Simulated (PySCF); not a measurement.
# A diatomic session: NaH

Aim: find the lowest electronic state of NaH, scan its bond at several levels of theory, and get bond length, wavenumber and dissociation energy from each curve.

Method: Na STO-3G, H STO-3G, no relativity; program: PySCF 2.14.0.

## (1) Input

The job is set up so:

| Item | Value |
| --- | --- |
| atoms | Na, H |
| charge | 0 |
| basis | Na STO-3G, H STO-3G |
| Hamiltonian | no relativity |
| basis functions | 10 |
| electrons treated | 12 |
| masses in u | 22.9898, 1.0078 |
| levels | PBE0, PBE, r²SCAN, B2PLYP, PW91, M06-L, CAM-B3LYP, HF, MP2, SCS-MP2, CCSD, CCSD(T) |
| grid | 80 radial by 434 angular points |
| occupations | held fixed by the projection of orbital angular momentum |
| dissociation limit | Na + H, each in its ground configuration |
| starting distance in angstrom | 1.895 |
| values of 2S to try | 0, 2 |

Launch:

```console
$ OMP_NUM_THREADS=1 python dia.py task.json out
```

The runs that follow: PBE0 along the bond; PBE (GGA); r²SCAN (meta-GGA); B2PLYP (double hybrid); PW91; M06-L; CAM-B3LYP (range-separated hybrid); RHF; Adding correlation.

Q: Predict the outcome of this session. Wanted: for each run, Re; ωe; De; μ.

As calculated:

Lowest PBE0 solution found, without spin–orbit coupling: ¹Σ⁺ (singlet), closed shell.

```tsv
level	Re (Å)	ωe (cm⁻¹)	De (eV)	μ (D)
RHF	1.654	2175	4.92	-5.72
RHF-MP2	1.655	2167	5.17	n/a
RHF-SCS-MP2	1.657	2162	5.20	n/a
RHF-CCSD	1.658	2154	5.25	n/a
RHF-CCSD(T)	1.658	2152	5.26	n/a
PBE	1.682	1966	5.53	-4.94
PW91	1.681	1968	5.54	-4.96
r²SCAN	1.676	2022	5.51	-5.26
M06-L	1.676	2045	5.78	-5.31
PBE0	1.667	2047	5.50	-5.16
CAM-B3LYP	1.659	2069	5.53	-5.11
B2PLYP	1.663	2081	5.46	-5.36
measured	1.8874	1172.2	n/a	n/a
```

De is counted to Na + H in their ground configurations. A positive dipole means Na(−)H(+).

Measured values: Huber and Herzberg, Constants of Diatomic Molecules, 1979.

Differences from the measured constants:

```tsv
level	Re (mÅ)	ωe (%)
RHF	-234	+85.6
RHF-MP2	-232	+84.9
RHF-SCS-MP2	-231	+84.4
RHF-CCSD	-230	+83.8
RHF-CCSD(T)	-229	+83.6
PBE	-205	+67.8
PW91	-206	+67.9
r²SCAN	-211	+72.5
M06-L	-212	+74.4
PBE0	-220	+74.6
CAM-B3LYP	-228	+76.5
B2PLYP	-225	+77.5
```

What this shows: Against the measured constants, the bond length is nearest at PBE (-205 mÅ) and farthest at RHF (-234 mÅ); the wavenumber is nearest at PBE (+67.8 %) and farthest at RHF (+85.6 %). Hartree–Fock falls on the short and stiff side, its usual fault. In a basis this small the correlated methods are far from their limit, so the ranking is that of method and basis together. Among the levels with a De in the table, it runs from 4.92 eV (RHF) to 5.78 eV (M06-L).

Correlated steps freeze 1 core orbital. B2PLYP dipoles, levels and charges come from its SCF part alone. The basis is very small, so these numbers show the basis as much as the molecule.

**Sources of the measured values.**

Huber and Herzberg, Constants of Diatomic Molecules, 1979 reports, for the gas: bond length Re 1.8874 Å; harmonic wavenumber ωe 1172.2 cm⁻¹.
